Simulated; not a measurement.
**BNHS (doublet): inputs that go wrong**

2 inputs are run for BNHS (doublet) as typed; the log has to tell whether the result can be used and what must change.

Computed with an electronic-structure code, Gaussian basis. Level: the settings change from run to run.

32 further runs of the same task are left out: 6 for a known fault of the program, 14 that didn't finish, 12 set aside as unsound or not needed. Runs told in other sessions of the task aren't counted.

## 1. What is computed

The geometry is a PBE0/def2-TZVP stationary point (not a proven minimum) of the parent state, kept for this charge and spin.

4 atoms, charge 0, spin multiplicity 2.

Atoms are counted from 1 here; the program's logs count them from 0.

Bond lengths: B1–N2 1.414 Å, B1–H4 1.195 Å, N2–S3 1.539 Å. Angles: N2–B1–H4 123.0°, B1–N2–S3 128.1°.

## 2. Input 1

in.yaml

```yaml
crystal:
  periodic: [false, false, false]
  atoms:
    - {symbol: B, position_ang: [0.000000, -0.350038, 1.730287]}
    - {symbol: N, position_ang: [0.000000, 0.423569, 0.546386]}
    - {symbol: S, position_ang: [0.000000, -0.071192, -0.910810]}
    - {symbol: H, position_ang: [0.000000, 0.133189, 2.823497]}
basis:
  gaussian: {orbitals: STO-3G}
magnetization: {spin_polarized: false, initial_magnetization: 1}
correlation: {method: ccsdtqp, electrons: outside_noble_gas}
```

On the command line:

```sh
$ dft run in.yaml --threads 1 --pin off --events-out ev --progress --plain --max-ram 2393MiB
```

Output:

```text
Error: YAML parse error: error: line 11 column 23: unknown variant `ccsdtqp`, expected one of mp2, rpa, ccsd, ccsd_t, bccd, bccd_t, ccsdt, ccsdt_q, ccsdt_q_b, ccsdtq, fci, sc_nevpt2, fic_nevpt4_sd, fic_mrcisd_q, fic_mrcisd_q_relaxed
  --> <input>:11:23
   |
 9 |   gaussian: {orbitals: STO-3G}
10 | magnetization: {spin_polarized: false, initial_magnetization: 1}
11 | correlation: {method: ccsdtqp, electrons: outside_noble_gas}
   |                       ^ unknown variant `ccsdtqp`, expected one of mp2, rpa, ccsd, ccsd_t, bccd, bccd_t, ccsdt, ccsdt_q, ccsdt_q_b, ccsdtq, fci, sc_nevpt2, fic_nevpt4_sd, fic_mrcisd_q, fic_mrcisd_q_relaxed
```

Wall time 0.03 s (1 thread of AMD EPYC 7B13, shared host).

Diagnosis: The run was refused. The method's name isn't one that the program knows. To mend it, name one from the list in the message.

## 3. Input 2

in.yaml

```yaml
crystal:
  periodic: [false, false, false]
  atoms:
    - {symbol: B, position_ang: [0.000000, -0.350038, 1.730287]}
    - {symbol: N, position_ang: [0.000000, 0.423569, 0.546386]}
    - {symbol: S, position_ang: [0.000000, -0.071192, -0.910810]}
    - {symbol: H, position_ang: [0.000000, 0.133189, 2.823497]}
basis:
  gaussian: {orbitals: cc-pVDZ}
magnetization: {spin_polarized: false, initial_magnetization: 1}
correlation: {active_space: {ras: {orbitals: [14, 1, 36], electrons: 49, max_holes: 2, max_particles: 2}, fixed_orbitals: true}}
```

The command is unchanged.

Output:

```text
Functional definition: HF
  name "HF"
  cite "Fock, Z. Phys. 61, 126 (1930) doi:10.1007/BF01340294"
  parent pbe
  exchange = exact_x
  correlation = 0
505 factors; integrals over basis functions are off by at most 9.9e-4 eV
mean field evaluation 1: about -12981.4600 eV, gradient 2.2e1 eV
mean field evaluation 2: about -12981.5542 eV, gradient 2.2e1 eV
mean field evaluation 4: about -12983.2292 eV, gradient 4.1e0 eV
mean field evaluation 8: about -12983.3253 eV, gradient 6.9e-1 eV
mean field evaluation 16: about -12983.3314 eV, gradient 2.5e-6 eV
mean field evaluation 32: about -12963.5376 eV, gradient 3.8e1 eV
mean field evaluation 64: about -12983.1599 eV, gradient 2.8e-6 eV
mean field evaluation 96: about -12971.8778 eV, gradient 3.3e1 eV
mean field evaluation 128: about -12980.7791 eV, gradient 2.0e1 eV
mean field evaluation 160: about -12983.3314 eV, gradient 2.0e-4 eV
mean field -12983.33140895 eV, -477.1286288607 hartree, gradient 2.5e-6 eV, S^2 0.750000; 11 other end points of the search recorded, 0 dependent functions left out
reference -12983.33140895 eV, -477.1286288607 hartree; 15, 14 occupied and 36, 37 virtual orbitals, 505 factors
Error: 49 electrons in 51 orbitals form no window around the highest filled level of the reference
```

Wall time 1.8 s (1 thread of AMD EPYC 7B13, shared host).

**Diagnosis.** The run stopped with an error. The electron count of the restricted space is wrong. To mend it, count the correlated electrons again.

## 4. Summary

| input | level | ended | cause | time |
| --- | --- | --- | --- | --- |
| 1 | 'ccsdtqp'/STO-3G | refused | the method's name isn't one that the program knows | 0.03 s |
| 2 | CISD/cc-pVDZ | stopped by an error | the electron count of the restricted space is wrong | 1.8 s |

1 refused, 1 stopped by an error.
